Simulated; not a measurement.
# AlH2− (singlet): one geometry, many settings at angle H2–Al1–H3 = 125.3°

What do other methods and options give for AlH2− (singlet) at this geometry, and how long do they take?

Computed with an electronic-structure code, Gaussian basis. Level: the settings change from run to run.

13 further runs of the same task are left out: 7 that didn't finish, 6 set aside as unsound or not needed.

## (1) The system

The geometry derives from a PBE0/def2-TZVPD stationary point (not a proven minimum). One angle is set to the value named; bond lengths are kept.

3 atoms, charge -1, spin multiplicity 1.

Atoms are counted from 1 here; the program's logs count them from 0.

Bond lengths: Al1–H2 1.697 Å, Al1–H3 1.697 Å. Angles: H2–Al1–H3 125.3°.

## (2) CASCI(2,2)/def2-SVP

in.yaml

```yaml
crystal:
  periodic: [false, false, false]
  atoms:
    - {symbol: Al, position_ang: [0.000000, -0.054194, 0.000000]}
    - {symbol: H, position_ang: [0.000000, 0.725364, -1.507139]}
    - {symbol: H, position_ang: [0.000000, 0.725365, 1.507138]}
basis:
  gaussian: {orbitals: def2-SVP}
total_charge: -1
hamiltonian: {pseudopotentials: {relativity: scalar}}
correlation: {active_space: {window: {electrons: 2, orbitals: 2}, fixed_orbitals: true}}
accuracy: high
output: {forces: true}
```

Launch:

```sh
$ dft run in.yaml --threads 1 --pin off --events-out ev --progress --plain --max-ram 2393MiB
```

What it wrote:

```text
Functional definition: HF
  name "HF"
  cite "Fock, Z. Phys. 61, 126 (1930) doi:10.1007/BF01340294"
  parent pbe
  exchange = exact_x
  correlation = 0
486 factors; integrals over basis functions are off by at most 6.0e-9 eV
mean field evaluation 1: about -6620.5153 eV, gradient 8.0e0 eV
mean field evaluation 2: about -6620.5155 eV, gradient 8.0e0 eV
mean field evaluation 4: about -6620.9416 eV, gradient 5.9e-1 eV
mean field evaluation 8: about -6620.9478 eV, gradient 7.2e-5 eV
mean field -6620.94776443 eV, -243.3153425031 hartree, gradient 1.4e-8 eV, S^2 0.000000; 0 other end points of the search recorded, 0 dependent functions left out
reference -6620.94776443 eV, -243.3153425031 hartree; 8, 8 occupied and 20, 20 virtual orbitals, 486 factors
state -6621.10464877 eV, -243.3211078963 hartree
the calculation of the forces begins
mean field evaluation 16: about -6620.9478 eV, gradient 1.4e-8 eV
Total energy: -6621.10464877 eV, -243.3211078963 hartree
Relativity: scalar
Atom 0 at     0.000000    -0.054194     0.000000 Å, force    -0.000000    -1.876320     0.000001 eV/Å
Atom 1 at     0.000000     0.725364    -1.507139 Å, force     0.000000     0.938160     0.687653 eV/Å
Atom 2 at     0.000000     0.725365     1.507138 Å, force     0.000000     0.938160    -0.687654 eV/Å
Dipole moment:     0.000000     0.498492    -0.000000 e Å
```

Run time: 0.21 s. Hardware: 1 thread of Arm Neoverse V2, shared host.

From the report: 2 determinants; active occupations 1.92, 0.08.

## (3) MRCISD+Q(2,2)/STO-3G

in.yaml

```yaml
crystal:
  periodic: [false, false, false]
  atoms:
    - {symbol: Al, position_ang: [0.000000, -0.054194, 0.000000]}
    - {symbol: H, position_ang: [0.000000, 0.725364, -1.507139]}
    - {symbol: H, position_ang: [0.000000, 0.725365, 1.507138]}
basis:
  gaussian: {orbitals: STO-3G}
total_charge: -1
correlation: {method: fic_mrcisd_q, electrons: valence, active_space: {window: {electrons: 2, orbitals: 2}, states: [{multiplicity: 1, weights: [1, 0.5, 0.5]}]}}
scf: {lower_state_search: full}
```

Launched as before.

What it wrote, shortened:

```text
Functional definition: HF
  name "HF"
  cite "Fock, Z. Phys. 61, 126 (1930) doi:10.1007/BF01340294"
  parent pbe
[...]
163 factors; integrals over basis functions are off by at most 2.5e-8 eV
[...]
mean field -6524.56122174 eV, -239.7732023923 hartree, gradient 4.1e-7 eV, S^2 0.000000; 0 other end points of the search recorded, 0 dependent functions left out; unrestricted orbitals would lower it
reference -6524.56122174 eV, -239.7732023923 hartree; 8, 8 occupied and 3, 3 virtual orbitals, 163 factors
state -6524.76199009 eV, -239.7805804932 hartree
state -6520.97191822 eV, -239.6412979210 hartree
state -6516.62663275 eV, -239.4816116252 hartree
contracted CI cycle   1: correlation 0.00000000 eV, 0.0000000000 hartree, residual 5.60e0 eV
contracted CI cycle   2: correlation -1.03382408 eV, -0.0379923344 hartree, residual 1.20e0 eV
[...]
contracted CI cycle   4: correlation -1.53659806 eV, -0.0564689373 hartree, residual 4.22e-1 eV
contracted CI cycle   5: correlation -1.54976610 eV, -0.0569528536 hartree, residual 3.45e-1 eV
contracted CI cycle   6: correlation -1.55957092 eV, -0.0573131742 hartree, residual 2.47e-1 eV
contracted CI cycle   7: correlation -1.56377659 eV, -0.0574677295 hartree, residual 1.66e-1 eV
contracted CI cycle   8: correlation -1.56510773 eV, -0.0575166483 hartree, residual 5.51e-2 eV
contracted CI cycle   9: correlation -1.56525778 eV, -0.0575221624 hartree, residual 1.88e-2 eV
contracted CI cycle  10: correlation -1.56527082 eV, -0.0575226418 hartree, residual 5.17e-3 eV
contracted CI cycle  11: correlation -1.56527207 eV, -0.0575226875 hartree, residual 1.57e-3 eV
contracted CI cycle  12: correlation -1.56527216 eV, -0.0575226909 hartree, residual 3.43e-4 eV
state -6516.62663275 eV, -239.4816116252 hartree; corrected -6518.50363506 eV, -239.5505901881 hartree
Total energy: -6523.19662892 eV, -239.7230545312 hartree
```

It took 0.24 s on 1 thread of Arm Neoverse V2, shared host.

From the report: 2 determinants; active occupations (of the averaged states) 1.24, 0.76.

## (4) MRCISD+Q(relaxed)(4,3)/def2-SVP

in.yaml

```yaml
crystal:
  periodic: [false, false, false]
  atoms:
    - {symbol: Al, position_ang: [0.000000, -0.054194, 0.000000]}
    - {symbol: H, position_ang: [0.000000, 0.725364, -1.507139]}
    - {symbol: H, position_ang: [0.000000, 0.725365, 1.507138]}
basis:
  gaussian: {orbitals: def2-SVP}
total_charge: -1
correlation: {method: fic_mrcisd_q_relaxed, electrons: outside_noble_gas, active_space: {window: {electrons: 4, orbitals: 3}, states: [{multiplicity: 1, weights: [1, 1, 0.5]}], root: 0}}
```

Launched as before.

What it wrote, shortened:

```text
Functional definition: HF
  name "HF"
  cite "Fock, Z. Phys. 61, 126 (1930) doi:10.1007/BF01340294"
  parent pbe
[...]
433 factors; integrals over basis functions are off by at most 2.0e-7 eV
[...]
mean field -6610.16051535 eV, -242.9189184112 hartree, gradient 8.5e-7 eV, S^2 0.000000; 0 other end points of the search recorded, 0 dependent functions left out; unrestricted orbitals would lower it
reference -6610.16051535 eV, -242.9189184112 hartree; 8, 8 occupied and 20, 20 virtual orbitals, 433 factors
state -6610.32820074 eV, -242.9250807358 hartree
state -6608.97186156 eV, -242.8752361904 hartree
state -6607.09331359 eV, -242.8062008259 hartree
contracted CI cycle   1: correlation 0.00000000 eV, 0.0000000000 hartree, residual 1.08e1 eV
contracted CI cycle   2: correlation -2.35108617 eV, -0.0864008230 hartree, residual 1.84e0 eV
[...]
contracted CI cycle  12: correlation -2.64109757 eV, -0.0970585455 hartree, residual 9.35e-3 eV
contracted CI cycle  13: correlation -2.64110070 eV, -0.0970586605 hartree, residual 5.62e-3 eV
contracted CI cycle  14: correlation -2.64110020 eV, -0.0970586421 hartree, residual 6.73e-3 eV
contracted CI cycle  15: correlation -2.64110117 eV, -0.0970586777 hartree, residual 4.01e-3 eV
contracted CI cycle  16: correlation -2.64110148 eV, -0.0970586892 hartree, residual 1.04e-3 eV
contracted CI cycle  17: correlation -2.64110152 eV, -0.0970586906 hartree, residual 5.20e-4 eV
contracted CI cycle  18: correlation -2.64110152 eV, -0.0970586908 hartree, residual 2.88e-4 eV
contracted CI cycle  19: correlation -2.64110152 eV, -0.0970586908 hartree, residual 2.98e-4 eV
contracted CI cycle  20: correlation -2.64110153 eV, -0.0970586909 hartree, residual 2.37e-4 eV
state -6607.09331359 eV, -242.8062008259 hartree; corrected -6610.02025026 eV, -242.9137637643 hartree
Total energy: -6612.95580982 eV, -243.0216435886 hartree
```

Run time: 0.57 s. Hardware: 1 thread of Arm Neoverse V2, shared host.

From the report: 5 determinants; active occupations (of the averaged states) 1.99, 1.18, 0.82.

## (5) CASSCF(2,5)/6-31++G**

in.yaml

```yaml
crystal:
  periodic: [false, false, false]
  atoms:
    - {symbol: Al, position_ang: [0.000000, -0.054194, 0.000000]}
    - {symbol: H, position_ang: [0.000000, 0.725364, -1.507139]}
    - {symbol: H, position_ang: [0.000000, 0.725365, 1.507138]}
basis:
  gaussian: {orbitals: "6-31++G**"}
total_charge: -1
correlation: {active_space: {window: {electrons: 2, orbitals: 5}}}
output: {forces: true}
```

The command is unchanged.

What it wrote, shortened:

```text
Functional definition: HF
  name "HF"
  cite "Fock, Z. Phys. 61, 126 (1930) doi:10.1007/BF01340294"
  parent pbe
[...]
295 factors; integrals over basis functions are off by at most 1.2e-3 eV
[...]
mean field -6612.26873377 eV, -242.9963940094 hartree, gradient 1.2e-6 eV, S^2 0.000000; 0 other end points of the search recorded, 0 dependent functions left out
reference -6612.26873377 eV, -242.9963940094 hartree; 8, 8 occupied and 27, 27 virtual orbitals, 295 factors
state -6612.96964571 eV, -243.0221520482 hartree
[...]
Total energy: -6612.96964571 eV, -243.0221520482 hartree
Atom 0 at     0.000000    -0.054194     0.000000 Å, force     0.000000    -1.720357     0.000001 eV/Å
Atom 1 at     0.000000     0.725364    -1.507139 Å, force    -0.000000     0.860178     0.602278 eV/Å
Atom 2 at     0.000000     0.725365     1.507138 Å, force     0.000000     0.860178    -0.602279 eV/Å
Dipole moment:    -0.000000     0.533005    -0.000000 e Å
```

Run time: 0.39 s. Hardware: 1 thread of Arm Neoverse V2, shared host.

From the report: 25 determinants; active occupations 1.88, 0.07, 0.02, 0.02, 0.00.

## (6) MP2 on UHF/6-31++G**

in.yaml, as its differences from that of step 5:

```diff
@@ -9,3 +9,4 @@
 total_charge: -1
-correlation: {active_space: {window: {electrons: 2, orbitals: 5}}}
+magnetization: {spin_polarized: true, initial_magnetization: 0}
+correlation: {method: mp2, electrons: outside_noble_gas}
 output: {forces: true}
```

The command is unchanged.

What it wrote, shortened:

```text
Functional definition: HF
  name "HF"
  cite "Fock, Z. Phys. 61, 126 (1930) doi:10.1007/BF01340294"
  parent pbe
[...]
295 factors; integrals over basis functions are off by at most 1.2e-3 eV
[...]
mean field -6612.51456826 eV, -243.0054282602 hartree, gradient 2.7e-6 eV, S^2 0.692366; 9 other end points of the search recorded, 0 dependent functions left out
5 core orbitals not correlated: weight in the atoms' cores, before any rotation towards them, 1.000 or more for the frozen orbitals, at most 0.000 for the correlated occupied ones
reference -6612.51456826 eV, -243.0054282602 hartree; 3, 3 occupied and 27, 27 virtual orbitals, 295 factors
second order -1.68874820 eV of doubles, -0.00000000 eV of singles
[...]
Total energy: -6614.20331646 eV, -243.0674886120 hartree
Atom 0 at     0.000000    -0.054194     0.000000 Å, force    -0.000000    -0.930738     0.000000 eV/Å
Atom 1 at     0.000000     0.725364    -1.507139 Å, force     0.000000     0.465369     0.731456 eV/Å
Atom 2 at     0.000000     0.725365     1.507138 Å, force     0.000000     0.465369    -0.731456 eV/Å
Dipole moment:     0.000000     0.384658    -0.000000 e Å
```

Wall time 0.36 s (1 thread of Arm Neoverse V2, shared host).

From the report: ⟨S²⟩ of the determinant 0.692 (pure singlet: 0.00). The determinant is far from a pure spin state, so its energy mixes those of several spin states (harmless only where they are near-degenerate, as at dissociation).

## (7) CISD/def2-mTZVP

in.yaml

```yaml
crystal:
  periodic: [false, false, false]
  atoms:
    - {symbol: Al, position_ang: [0.000000, -0.054194, 0.000000]}
    - {symbol: H, position_ang: [0.000000, 0.725364, -1.507139]}
    - {symbol: H, position_ang: [0.000000, 0.725365, 1.507138]}
basis:
  gaussian: {orbitals: def2-mTZVP}
total_charge: -1
hamiltonian: {pseudopotentials: {relativity: scalar}}
correlation: {active_space: {ras: {orbitals: [3, 0, 20], electrons: 6, max_holes: 2, max_particles: 2}, fixed_orbitals: true}}
scf: {lower_state_search: light}
output: {forces: true}
```

Same command.

What it wrote, shortened:

```text
Functional definition: HF
  name "HF"
  cite "Fock, Z. Phys. 61, 126 (1930) doi:10.1007/BF01340294"
  parent pbe
[...]
265 factors; integrals over basis functions are off by at most 4.6e-4 eV
[...]
mean field -6623.14245121 eV, -243.3959957546 hartree, gradient 2.3e-6 eV, S^2 0.000000; 0 other end points of the search recorded, 0 dependent functions left out
reference -6623.14245121 eV, -243.3959957546 hartree; 8, 8 occupied and 20, 20 virtual orbitals, 265 factors
state -6625.09739186 eV, -243.4678384987 hartree
[...]
Total energy: -6625.09739186 eV, -243.4678384987 hartree
Relativity: scalar
Atom 0 at     0.000000    -0.054194     0.000000 Å, force     0.000000    -1.976677     0.000001 eV/Å
Atom 1 at     0.000000     0.725364    -1.507139 Å, force    -0.000000     0.988339     0.407858 eV/Å
Atom 2 at     0.000000     0.725365     1.507138 Å, force    -0.000000     0.988339    -0.407859 eV/Å
Dipole moment:    -0.000000     0.442070    -0.000000 e Å
```

Wall time 0.45 s (1 thread of Arm Neoverse V2, shared host).

From the report: 1,529 determinants.

## (8) CCSD(T) on UHF/cc-pVTZ-DK

in.yaml

```yaml
crystal:
  periodic: [false, false, false]
  atoms:
    - {symbol: Al, position_ang: [0.000000, -0.054194, 0.000000]}
    - {symbol: H, position_ang: [0.000000, 0.725364, -1.507139]}
    - {symbol: H, position_ang: [0.000000, 0.725365, 1.507138]}
basis:
  gaussian: {orbitals: cc-pVTZ-DK}
total_charge: -1
magnetization: {spin_polarized: true, initial_magnetization: 0}
correlation: {method: ccsd_t, electrons: outside_noble_gas}
scf: {omitted_lower_state_checks: [cluster_reference]}
output: {forces: true}
```

The command is unchanged.

What it wrote, shortened:

```text
Functional definition: HF
  name "HF"
  cite "Fock, Z. Phys. 61, 126 (1930) doi:10.1007/BF01340294"
  parent pbe
[...]
367 factors; integrals over basis functions are off by at most 6.6e-4 eV
[...]
mean field -6624.96104946 eV, -243.4628280076 hartree, gradient 1.4e-6 eV, S^2 0.770540; 9 other end points of the search recorded, 0 dependent functions left out
5 core orbitals not correlated: weight in the atoms' cores, before any rotation towards them, 1.000 or more for the frozen orbitals, at most 0.000 for the correlated occupied ones
reference -6624.96104946 eV, -243.4628280076 hartree; 3, 3 occupied and 54, 54 virtual orbitals, 367 factors
second order -2.21871009 eV of doubles, -0.00000000 eV of singles
cycle   1  -2.64518580 eV  change   -4.3e-1 eV  update   6.6e-2
[...]
cycle  19  -2.93980090 eV  change   -7.5e-7 eV  update   5.0e-7
perturbative correction -0.08206595 eV, -0.0030158682 hartree
[...]
Total energy: -6627.98291631 eV, -243.5738795662 hartree
Relativity: scalar
Atom 0 at     0.000000    -0.054194     0.000000 Å, force     0.000000    -1.661095     0.000001 eV/Å
Atom 1 at     0.000000     0.725364    -1.507139 Å, force    -0.000000     0.830548     0.512154 eV/Å
Atom 2 at     0.000000     0.725365     1.507138 Å, force    -0.000000     0.830547    -0.512154 eV/Å
Dipole moment:    -0.000000     0.362689    -0.000000 e Å
Checks for a lower state left out: cluster_reference
```

Wall time 4.2 s (1 thread of Arm Neoverse V2, shared host).

From the report: ⟨S²⟩ of the determinant 0.771 (pure singlet: 0.00); correlation -3.0219 eV; T1 0.098; largest double amplitude 0.10. The determinant is far from a pure spin state, so its energy mixes those of several spin states (harmless only where they are near-degenerate, as at dissociation).

## (9) CCSDT/STO-3G

in.yaml

```yaml
crystal:
  periodic: [false, false, false]
  atoms:
    - {symbol: Al, position_ang: [0.000000, -0.054194, 0.000000]}
    - {symbol: H, position_ang: [0.000000, 0.725364, -1.507139]}
    - {symbol: H, position_ang: [0.000000, 0.725365, 1.507138]}
basis:
  gaussian: {orbitals: STO-3G}
total_charge: -1
magnetization: {spin_polarized: false}
hamiltonian: {xc: {name: B3LYP}}
correlation: {method: ccsdt, electrons: all, diis_vectors: 1}
scf: {lower_state_search: off}
```

The command is unchanged.

What it wrote, shortened:

```text
Functional definition: B3LYP
  name "B3LYP"
  cite "Stephens, Devlin, Chabalowski & Frisch, J. Phys. Chem. 98, 11623 (1994) doi:10.1021/j100096a001"
  cite "Becke, Phys. Rev. A 38, 3098 (1988) doi:10.1103/PhysRevA.38.3098"
  cite "Lee, Yang & Parr, Phys. Rev. B 37, 785 (1988) doi:10.1103/PhysRevB.37.785"
  cite "Vosko, Wilk & Nusair, Can. J. Phys. 58, 1200 (1980) doi:10.1139/p80-159"
[...]
163 factors; integrals over basis functions are off by at most 2.5e-8 eV
[...]
mean field -6540.29540910 eV, -240.3514231131 hartree, gradient 5.7e-6 eV, S^2 0.000000; 0 other end points of the search recorded, 0 dependent functions left out
reference -6524.37835758 eV, -239.7664822585 hartree; 8, 8 occupied and 3, 3 virtual orbitals, 163 factors
second order -1.11811403 eV of doubles, -0.15303742 eV of singles
cycle   1  -1.48608082 eV  change   -2.2e-1 eV  update   5.4e-2
[...]
cycle  17  -1.67756843 eV  change    7.4e-7 eV  update   4.9e-7
Total energy: -6526.05592601 eV, -239.8281317612 hartree
Checks for a lower state left out: stability, starts, cluster_reference, orbital_swaps, neighbouring_geometries, increment
```

Wall time 0.24 s (1 thread of Arm Neoverse V2, shared host).

From the report: correlation -1.6776 eV; T1 0.008; largest double amplitude 0.14. The orbitals are Kohn-Sham ones, so correlation energy and T1 don't compare with those on Hartree-Fock orbitals.

## (10) BCCD on RHF/cc-pVDZ

in.yaml, as its differences from that of step 9:

```diff
@@ -7,7 +7,6 @@
 basis:
-  gaussian: {orbitals: STO-3G}
+  gaussian: {orbitals: cc-pVDZ}
 total_charge: -1
 magnetization: {spin_polarized: false}
-hamiltonian: {xc: {name: B3LYP}}
-correlation: {method: ccsdt, electrons: all, diis_vectors: 1}
+correlation: {method: bccd, electrons: valence}
 scf: {lower_state_search: off}
```

Launched as before.

What it wrote, shortened:

```text
Functional definition: HF
  name "HF"
  cite "Fock, Z. Phys. 61, 126 (1930) doi:10.1007/BF01340294"
  parent pbe
[...]
266 factors; integrals over basis functions are off by at most 1.1e-3 eV
[...]
mean field -6612.35277130 eV, -242.9994823316 hartree, gradient 3.1e-6 eV, S^2 0.000000; 0 other end points of the search recorded, 0 dependent functions left out
5 core orbitals not correlated: weight in the atoms' cores, before any rotation towards them, 1.000 or more for the frozen orbitals, at most 0.000 for the correlated occupied ones
reference -6612.35277130 eV, -242.9994823316 hartree; 3, 3 occupied and 20, 20 virtual orbitals, 266 factors
second order -2.11287470 eV of doubles, -0.00000000 eV of singles
cycle   1  -2.61550465 eV  change   -5.0e-1 eV  update   7.2e-2
[...]
cycle  11  -2.86628727 eV  change   -4.0e-6 eV  update   2.4e-6
Total energy: -6615.21905857 eV, -243.1048164459 hartree
Checks for a lower state left out: stability, starts, cluster_reference, orbital_swaps, neighbouring_geometries, increment
```

Run time: 0.18 s. Hardware: 1 thread of Arm Neoverse V2, shared host.

From the report: correlation -2.8663 eV; largest double amplitude 0.15.

## (11) The runs in one table

Where basis and cores are those of an earlier FCI/6-31++G** run (-6614.8835 eV), and the state is the same kind, the miss against it is given.

```csv
level,correlated,functions,energy (eV),from FCI (meV),time
"CASCI(2,2)/def2-SVP (relativity set)",,28,-6621.1046,,0.21 s
"MRCISD+Q(2,2)/STO-3G (mean of several states)",valence,11,-6523.1966,,0.24 s
"MRCISD+Q(relaxed)(4,3)/def2-SVP (lowest root of an average)",outside noble gas,28,-6612.9558,,0.57 s
"CASSCF(2,5)/6-31++G**",,35,-6612.9696,1913.8,0.39 s
MP2 on UHF/6-31++G**,outside noble gas,35,-6614.2033,680.2,0.36 s
CISD/def2-mTZVP (relativity set),valence,28,-6625.0974,,0.45 s
CCSD(T) on UHF/cc-pVTZ-DK,outside noble gas,62,-6627.9829,,4.2 s
CCSDT/STO-3G (on B3LYP orbitals),all,11,-6526.0559,,0.24 s
BCCD on RHF/cc-pVDZ,valence,28,-6615.2191,,0.18 s
```

## (12) Summary of results

| quantity | value |
| --- | --- |
| runs | 9 |
| quickest | BCCD on RHF/cc-pVDZ, 0.18 s |
| slowest | CCSD(T) on UHF/cc-pVTZ-DK, 4.2 s |

In words: Total energies in different bases, with other cores or another treatment of relativity can't be set against each other. CCSD(T) on UHF/cc-pVTZ-DK took 23 times as long as BCCD on RHF/cc-pVDZ; the jobs differ in more than the method. Hartree-Fock, CASSCF and CASCI lack dynamic correlation by design.
